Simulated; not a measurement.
**P₂HF (singlet): one geometry, many settings at a displaced geometry (v2)**

Aim: run P₂HF (singlet) at one geometry under a spread of methods and options, and see what each costs and gives.

Program: an electronic-structure code, Gaussian basis. Level of theory: the settings change from run to run. These are calculated values, not measurements.

16 further runs of the same task are left out: 6 for a known fault of the program, 2 that didn't finish, 8 set aside as unsound or not needed.

**1. What is computed**

The geometry is a PBE0/def2-TZVP stationary point (not a proven minimum) with its atoms shifted at random (size 0.100 Å).

4 atoms, charge 0, spin multiplicity 1.

Atoms are counted from 1 here; the program's logs count them from 0.

Bond lengths: F1–P2 1.608 Å, P2–P3 2.030 Å, P3–H4 1.373 Å. Angles: F1–P2–P3 103.1°, P2–P3–H4 83.7°.

**2. CCSD(T) on UHF/cc-pVDZ**

File in.yaml:

```yaml
crystal:
  periodic: [false, false, false]
  atoms:
    - {symbol: F, position_ang: [0.095731, -0.582863, 1.511338]}
    - {symbol: P, position_ang: [-0.069143, 0.628862, 0.467182]}
    - {symbol: P, position_ang: [0.007477, -0.303140, -1.334843]}
    - {symbol: H, position_ang: [0.090586, 0.976875, -1.823807]}
basis:
  gaussian: {orbitals: cc-pVDZ}
magnetization: {spin_polarized: true, initial_magnetization: 0}
correlation: {method: ccsd_t, electrons: outside_noble_gas}
scf: {omitted_lower_state_checks: [cluster_reference]}
```

Launch:

```bash
$ dft run in.yaml --threads 1 --pin off --events-out ev --progress --plain --max-ram 2393MiB
```

Log, cut to the lines that bear on the results:

```text
Functional definition: HF
  name "HF"
  cite "Fock, Z. Phys. 61, 126 (1930) doi:10.1007/BF01340294"
  parent pbe
[...]
560 factors; integrals over basis functions are off by at most 9.4e-4 eV
[...]
mean field -21265.50137977 eV, -781.4927614319 hartree, gradient 3.0e-6 eV, S^2 0.471040; 1 other end points of the search recorded, 0 dependent functions left out
11 core orbitals not correlated: weight in the atoms' cores, before any rotation towards them, 1.000 or more for the frozen orbitals, at most 0.000 for the correlated occupied ones
reference -21265.50137977 eV, -781.4927614319 hartree; 9, 9 occupied and 35, 35 virtual orbitals, 560 factors
second order -10.69016692 eV of doubles, -0.00000000 eV of singles
cycle   1  -11.15321262 eV  change   -4.6e-1 eV  update   1.1e-1
[...]
cycle  14  -11.90113838 eV  change    8.5e-6 eV  update   1.5e-5
perturbative correction -0.41314134 eV, -0.0151826644 hartree
Total energy: -21277.81565949 eV, -781.9453028649 hartree
Checks for a lower state left out: cluster_reference
```

Wall time 12 s (1 thread of Intel Xeon at 2.50GHz, shared host).

From the report: ⟨S²⟩ of the determinant 0.471 (pure singlet: 0.00); correlation -12.3143 eV; T1 0.061; largest double amplitude 0.14.

**3. CCSD on RHF/6-31++G****

Changes to in.yaml since step 2:

```diff
@@ -8,5 +8,6 @@
 basis:
-  gaussian: {orbitals: cc-pVDZ}
-magnetization: {spin_polarized: true, initial_magnetization: 0}
-correlation: {method: ccsd_t, electrons: outside_noble_gas}
+  gaussian: {orbitals: "6-31++G**"}
+magnetization: {spin_polarized: false}
+correlation: {method: ccsd, electrons: outside_noble_gas}
+accuracy: high
 scf: {omitted_lower_state_checks: [cluster_reference]}
```

The command is unchanged.

Log, cut to the lines that bear on the results:

```text
Functional definition: HF
  name "HF"
  cite "Fock, Z. Phys. 61, 126 (1930) doi:10.1007/BF01340294"
  parent pbe
[...]
1336 factors; integrals over basis functions are off by at most 4.1e-9 eV
[...]
mean field -21264.49194672 eV, -781.4556654517 hartree, gradient 4.7e-8 eV, S^2 0.000000; 1 other end points of the search recorded, 0 dependent functions left out; unrestricted orbitals would lower it
11 core orbitals not correlated: weight in the atoms' cores, before any rotation towards them, 1.000 or more for the frozen orbitals, at most 0.000 for the correlated occupied ones
reference -21264.49194672 eV, -781.4556654517 hartree; 9, 9 occupied and 51, 51 virtual orbitals, 1336 factors
second order -10.93788145 eV of doubles, -0.00000000 eV of singles
cycle   1  -11.16536250 eV  change   -2.3e-1 eV  update   1.1e-1
[...]
cycle  23  -11.64476754 eV  change  -5.4e-10 eV  update   1.8e-9
Total energy: -21276.13671426 eV, -781.8836027655 hartree
Checks for a lower state left out: cluster_reference
```

Run time: 14 s. Hardware: 1 thread of Intel Xeon at 2.50GHz, shared host; peak memory 0.28 GiB.

From the report: correlation -11.6448 eV; T1 0.017; largest double amplitude 0.15.

**4. CASSCF(6,4)/STO-3G**

File in.yaml:

```yaml
crystal:
  periodic: [false, false, false]
  atoms:
    - {symbol: F, position_ang: [0.095731, -0.582863, 1.511338]}
    - {symbol: P, position_ang: [-0.069143, 0.628862, 0.467182]}
    - {symbol: P, position_ang: [0.007477, -0.303140, -1.334843]}
    - {symbol: H, position_ang: [0.090586, 0.976875, -1.823807]}
basis:
  gaussian: {orbitals: STO-3G}
correlation: {active_space: {window: {electrons: 6, orbitals: 4}}}
scf: {lower_state_search: full}
output: {forces: true}
```

The command is unchanged.

Log, cut to the lines that bear on the results:

```text
Functional definition: HF
  name "HF"
  cite "Fock, Z. Phys. 61, 126 (1930) doi:10.1007/BF01340294"
  parent pbe
[...]
277 factors; integrals over basis functions are off by at most 2.2e-5 eV
[...]
mean field -21017.39545544 eV, -772.3750368852 hartree, gradient 2.7e-6 eV, S^2 0.000000; 0 other end points of the search recorded, 0 dependent functions left out
reference -21017.39545544 eV, -772.3750368852 hartree; 20, 20 occupied and 4, 4 virtual orbitals, 277 factors
state -21018.87810931 eV, -772.4295234097 hartree
[...]
Total energy: -21018.87810931 eV, -772.4295234097 hartree
Atom 0 at     0.095731    -0.582863     1.511338 Å, force    -0.112856    -1.143231     0.757385 eV/Å
Atom 1 at    -0.069143     0.628862     0.467182 Å, force     0.110185     0.977318    -0.088238 eV/Å
Atom 2 at     0.007477    -0.303140    -1.334843 Å, force     0.233330    -0.012049     0.335244 eV/Å
Atom 3 at     0.090586     0.976875    -1.823807 Å, force    -0.230659     0.177962    -1.004391 eV/Å
Dipole moment:    -0.034606     0.146202    -0.147693 e Å
```

Run time: 1.8 s. Hardware: 1 thread of Intel Xeon at 2.50GHz, shared host.

From the report: 16 determinants; active occupations 2.00, 2.00, 1.76, 0.24.

**5. CCSD/cc-pVDZ**

Changes to in.yaml since step 4:

```diff
@@ -8,5 +8,6 @@
 basis:
-  gaussian: {orbitals: STO-3G}
-correlation: {active_space: {window: {electrons: 6, orbitals: 4}}}
-scf: {lower_state_search: full}
-output: {forces: true}
+  gaussian: {orbitals: cc-pVDZ}
+magnetization: {spin_polarized: true, initial_magnetization: 0}
+hamiltonian: {xc: {name: PBE0}}
+correlation: {method: ccsd, electrons: outside_noble_gas}
+accuracy: high
```

The command is unchanged.

Log, cut to the lines that bear on the results:

```text
Functional definition: PBE0
  name "PBE0"
  cite "Adamo & Barone, J. Chem. Phys. 110, 6158 (1999) doi:10.1063/1.478522"
  cite "Perdew, Burke & Ernzerhof, Phys. Rev. Lett. 77, 3865 (1996) doi:10.1103/PhysRevLett.77.3865"
  parent pbe
[...]
1169 factors; integrals over basis functions are off by at most 3.2e-9 eV
[...]
mean field -21300.82510128 eV, -782.7908842543 hartree, gradient 7.6e-8 eV, S^2 0.000000; 2 other end points of the search recorded, 0 dependent functions left out
11 core orbitals not correlated: weight in the atoms' cores, before any rotation towards them, 1.000 or more for the frozen orbitals, at most 0.000 for the correlated occupied ones
reference -21264.83164656 eV, -781.4681491905 hartree; 9, 9 occupied and 35, 35 virtual orbitals, 1169 factors
second order -11.93209740 eV of doubles, -0.33494613 eV of singles
cycle   1  -11.96317869 eV  change    2.9e-1 eV  update   1.2e-1
[...]
cycle  24  -12.48020016 eV  change   4.9e-10 eV  update  7.2e-10
Total energy: -21277.31184672 eV, -781.9267880870 hartree
```

Run time: 28 s. Hardware: 1 thread of Intel Xeon at 2.50GHz, shared host; peak memory 0.27 GiB.

From the report: ⟨S²⟩ of the determinant 0.000 (pure singlet: 0.00); correlation -12.4802 eV; T1 0.010; largest double amplitude 0.15. The orbitals are Kohn-Sham ones, so correlation energy and T1 don't compare with those on Hartree-Fock orbitals.

**6. CCSD/6-31G***

Changes to in.yaml since step 5:

```diff
@@ -8,6 +8,6 @@
 basis:
-  gaussian: {orbitals: cc-pVDZ}
+  gaussian: {orbitals: "6-31G*"}
 magnetization: {spin_polarized: true, initial_magnetization: 0}
-hamiltonian: {xc: {name: PBE0}}
-correlation: {method: ccsd, electrons: outside_noble_gas}
-accuracy: high
+hamiltonian: {xc: {name: PBE}}
+correlation: {method: ccsd, electrons: valence}
+scf: {lower_state_search: light}
```

Same command.

Log, cut to the lines that bear on the results:

```text
Functional definition: PBE
  name "PBE"
  cite "Perdew, Burke & Ernzerhof, Phys. Rev. Lett. 77, 3865 (1996) doi:10.1103/PhysRevLett.77.3865"
  parent pbe
[...]
493 factors; integrals over basis functions are off by at most 8.5e-4 eV
[...]
mean field -21298.22020479 eV, -782.6951560739 hartree, gradient 2.5e-6 eV, S^2 0.000000; 2 other end points of the search recorded, 0 dependent functions left out
11 core orbitals not correlated: weight in the atoms' cores, before any rotation towards them, 1.000 or more for the frozen orbitals, at most 0.000 for the correlated occupied ones
reference -21263.20085849 eV, -781.4082188343 hartree; 9, 9 occupied and 35, 35 virtual orbitals, 493 factors
second order -11.28173117 eV of doubles, -0.62063848 eV of singles
cycle   1  -11.28797793 eV  change    5.8e-1 eV  update   1.3e-1
[...]
cycle  10  -11.90925996 eV  change    1.3e-5 eV  update   1.9e-5
Total energy: -21275.11011845 eV, -781.8458760654 hartree
```

It took 8 s on 1 thread of Intel Xeon at 2.50GHz, shared host.

From the report: ⟨S²⟩ of the determinant 0.000 (pure singlet: 0.00); correlation -11.9093 eV; T1 0.019; largest double amplitude 0.16. The orbitals are Kohn-Sham ones, so correlation energy and T1 don't compare with those on Hartree-Fock orbitals.

**7. CCSD(T) on RHF/6-31G***

Changes to in.yaml since step 6:

```diff
@@ -9,5 +9,4 @@
   gaussian: {orbitals: "6-31G*"}
-magnetization: {spin_polarized: true, initial_magnetization: 0}
-hamiltonian: {xc: {name: PBE}}
-correlation: {method: ccsd, electrons: valence}
-scf: {lower_state_search: light}
+magnetization: {spin_polarized: false}
+correlation: {method: ccsd_t, electrons: all, diis_vectors: 2}
+output: {forces: true}
```

The command is unchanged.

Log, cut to the lines that bear on the results:

```text
Functional definition: HF
  name "HF"
  cite "Fock, Z. Phys. 61, 126 (1930) doi:10.1007/BF01340294"
  parent pbe
[...]
493 factors; integrals over basis functions are off by at most 8.5e-4 eV
[...]
mean field -21264.16294893 eV, -781.4435750059 hartree, gradient 7.7e-6 eV, S^2 0.000000; 1 other end points of the search recorded, 0 dependent functions left out; unrestricted orbitals would lower it
reference -21264.16294893 eV, -781.4435750059 hartree; 20, 20 occupied and 35, 35 virtual orbitals, 493 factors
second order -11.15683536 eV of doubles, -0.00000000 eV of singles
cycle   1  -11.39458128 eV  change   -2.4e-1 eV  update   1.0e-1
[...]
cycle  14  -11.84949517 eV  change   -4.0e-6 eV  update   3.2e-6
perturbative correction -0.41833493 eV, -0.0153735252 hartree
[...]
Total energy: -21276.43077903 eV, -781.8944094466 hartree
Atom 0 at     0.095731    -0.582863     1.511338 Å, force    -0.179612    -0.463214     0.550956 eV/Å
Atom 1 at    -0.069143     0.628862     0.467182 Å, force     0.231611     0.338669    -0.150816 eV/Å
Atom 2 at     0.007477    -0.303140    -1.334843 Å, force     0.124291    -1.166254     0.415927 eV/Å
Atom 3 at     0.090586     0.976875    -1.823807 Å, force    -0.176289     1.290799    -0.816066 eV/Å
Dipole moment:    -0.035445     0.249517    -0.170995 e Å
```

Run time: 38 s. Hardware: 1 thread of Intel Xeon at 2.50GHz, shared host; peak memory 0.26 GiB.

From the report: correlation -12.2678 eV; T1 0.011; largest double amplitude 0.16.

**8. CISD/cc-pVDZ**

Changes to in.yaml since step 7:

```diff
@@ -8,5 +8,4 @@
 basis:
-  gaussian: {orbitals: "6-31G*"}
-magnetization: {spin_polarized: false}
-correlation: {method: ccsd_t, electrons: all, diis_vectors: 2}
-output: {forces: true}
+  gaussian: {orbitals: cc-pVDZ}
+correlation: {active_space: {ras: {orbitals: [9, 0, 35], electrons: 18, max_holes: 2, max_particles: 2}, fixed_orbitals: true}}
+scf: {lower_state_search: off}
```

Same command.

Log:

```text
Functional definition: HF
  name "HF"
  cite "Fock, Z. Phys. 61, 126 (1930) doi:10.1007/BF01340294"
  parent pbe
  exchange = exact_x
  correlation = 0
these checks for a lower state are left out or cut short: stability, starts, cluster_reference, orbital_swaps, neighbouring_geometries, increment
560 factors; integrals over basis functions are off by at most 9.4e-4 eV
mean field evaluation 1: about -21263.9411 eV, gradient 2.3e1 eV
mean field evaluation 2: about -21263.9822 eV, gradient 2.3e1 eV
mean field evaluation 4: about -21265.2883 eV, gradient 2.1e0 eV
mean field evaluation 8: about -21265.3212 eV, gradient 1.9e-1 eV
mean field -21265.32162363 eV, -781.4861555158 hartree, gradient 1.3e-6 eV, S^2 0.000000; 0 other end points of the search recorded, 0 dependent functions left out
reference -21265.32162363 eV, -781.4861555158 hartree; 20, 20 occupied and 35, 35 virtual orbitals, 560 factors
state -21275.95414800 eV, -781.8768935793 hartree
Total energy: -21275.95414800 eV, -781.8768935793 hartree
Checks for a lower state left out: stability, starts, cluster_reference, orbital_swaps, neighbouring_geometries, increment
```

Wall time 10 s (1 thread of Intel Xeon at 2.50GHz, shared host).

From the report: 142,696 determinants.

**9. BCCD(T) on UHF/cc-pVDZ**

File in.yaml:

```yaml
crystal:
  periodic: [false, false, false]
  atoms:
    - {symbol: F, position_ang: [0.095731, -0.582863, 1.511338]}
    - {symbol: P, position_ang: [-0.069143, 0.628862, 0.467182]}
    - {symbol: P, position_ang: [0.007477, -0.303140, -1.334843]}
    - {symbol: H, position_ang: [0.090586, 0.976875, -1.823807]}
basis:
  gaussian: {orbitals: cc-pVDZ, fitting: {mean_field: def2-universal-jkfit}}
magnetization: {spin_polarized: true, initial_magnetization: 0}
correlation: {method: bccd_t, electrons: valence, diis_vectors: 2}
```

The command is unchanged.

Log, cut to the lines that bear on the results:

```text
Functional definition: HF
  name "HF"
  cite "Fock, Z. Phys. 61, 126 (1930) doi:10.1007/BF01340294"
  parent pbe
[...]
351 factors; integrals over basis functions are off by at most 3.5e-1 eV
[...]
mean field -21265.49853259 eV, -781.4926568002 hartree, gradient 2.3e-6 eV, S^2 0.470995; 3 other end points of the search recorded, 0 dependent functions left out
determinant -21265.49853259 eV, -781.4926568002 hartree, with singles and doubles -21277.38085262 eV, -781.9293240070 hartree
determinant -21262.58834485 eV, -781.3857093733 hartree, with singles and doubles -21274.21317708 eV, -781.8129140780 hartree
11 core orbitals not correlated: weight in the atoms' cores, before any rotation towards them, 1.000 or more for the frozen orbitals, at most 0.000 for the correlated occupied ones
reference -21265.49853259 eV, -781.4926568002 hartree; 9, 9 occupied and 35, 35 virtual orbitals, 351 factors
second order -10.68814507 eV of doubles, -0.00000000 eV of singles
cycle   1  -11.89512684 eV  change   -1.3e-2 eV  update   5.5e-2
[...]
cycle  26  -11.90421539 eV  change    6.9e-6 eV  update   6.5e-6
perturbative correction -0.45497934 eV, -0.0167201823 hartree
Total energy: -21277.85772732 eV, -781.9468488290 hartree
```

Wall time 23 s (1 thread of Intel Xeon at 2.50GHz, shared host).

From the report: ⟨S²⟩ of the determinant 0.471 (pure singlet: 0.00); correlation -12.3592 eV; largest double amplitude 0.16.

**10. BCCD(T) on RHF/cc-pVDZ**

File in.yaml:

```yaml
crystal:
  periodic: [false, false, false]
  atoms:
    - {symbol: F, position_ang: [0.095731, -0.582863, 1.511338]}
    - {symbol: P, position_ang: [-0.069143, 0.628862, 0.467182]}
    - {symbol: P, position_ang: [0.007477, -0.303140, -1.334843]}
    - {symbol: H, position_ang: [0.090586, 0.976875, -1.823807]}
basis:
  gaussian: {orbitals: cc-pVDZ}
magnetization: {spin_polarized: false}
correlation: {method: bccd_t, electrons: valence, diis_vectors: 12}
output: {forces: true}
```

The command is unchanged.

Log, cut to the lines that bear on the results:

```text
Functional definition: HF
  name "HF"
  cite "Fock, Z. Phys. 61, 126 (1930) doi:10.1007/BF01340294"
  parent pbe
[...]
560 factors; integrals over basis functions are off by at most 9.4e-4 eV
[...]
mean field -21265.32162363 eV, -781.4861555158 hartree, gradient 1.3e-6 eV, S^2 0.000000; 1 other end points of the search recorded, 0 dependent functions left out; unrestricted orbitals would lower it
11 core orbitals not correlated: weight in the atoms' cores, before any rotation towards them, 1.000 or more for the frozen orbitals, at most 0.000 for the correlated occupied ones
reference -21265.32162363 eV, -781.4861555158 hartree; 9, 9 occupied and 35, 35 virtual orbitals, 560 factors
second order -11.34001250 eV of doubles, -0.00000000 eV of singles
cycle   1  -11.66779996 eV  change   -3.3e-1 eV  update   1.0e-1
[...]
cycle  13  -12.08331053 eV  change   -2.3e-6 eV  update   1.7e-6
perturbative correction -0.45489529 eV, -0.0167170935 hartree
[...]
Total energy: -21277.85982945 eV, -781.9469260808 hartree
Atom 0 at     0.095731    -0.582863     1.511338 Å, force    -0.075546    -1.256179     1.225856 eV/Å
Atom 1 at    -0.069143     0.628862     0.467182 Å, force     0.115351     1.419624    -0.448305 eV/Å
Atom 2 at     0.007477    -0.303140    -1.334843 Å, force     0.138364    -1.609899    -0.024699 eV/Å
Atom 3 at     0.090586     0.976875    -1.823807 Å, force    -0.178169     1.446453    -0.752852 eV/Å
Dipole moment:    -0.034548     0.232830    -0.175333 e Å
```

Wall time 13 s (1 thread of Intel Xeon at 2.50GHz, shared host).

From the report: correlation -12.5382 eV; largest double amplitude 0.16.

**11. All runs side by side**

| level | correlated | functions | energy (eV) | time |
| --- | --- | --- | --- | --- |
| CCSD(T) on UHF/cc-pVDZ | outside noble gas | 55 | -21277.8157 | 12 s |
| CCSD on RHF/6-31++G** | outside noble gas | 71 | -21276.1367 | 14 s |
| CASSCF(6,4)/STO-3G |  | 24 | -21018.8781 | 1.8 s |
| CCSD/cc-pVDZ (on PBE0 orbitals) | outside noble gas | 55 | -21277.3118 | 28 s |
| CCSD/6-31G* (on PBE orbitals) | valence | 55 | -21275.1101 | 8 s |
| CCSD(T) on RHF/6-31G* | all | 55 | -21276.4308 | 38 s |
| CISD/cc-pVDZ | valence | 55 | -21275.9541 | 10 s |
| BCCD(T) on UHF/cc-pVDZ | valence | 55 | -21277.8577 | 23 s |
| BCCD(T) on RHF/cc-pVDZ | valence | 55 | -21277.8598 | 13 s |

**12. Summary of results**

| quantity | value |
| --- | --- |
| runs | 9 |
| quickest | CASSCF(6,4)/STO-3G, 1.8 s |
| slowest | CCSD(T) on RHF/6-31G*, 38 s |

In words: Total energies in different bases, with other cores or another treatment of relativity can't be set against each other. CCSD(T) on RHF/6-31G* took 21 times as long as CASSCF(6,4)/STO-3G; the jobs differ in more than the method.
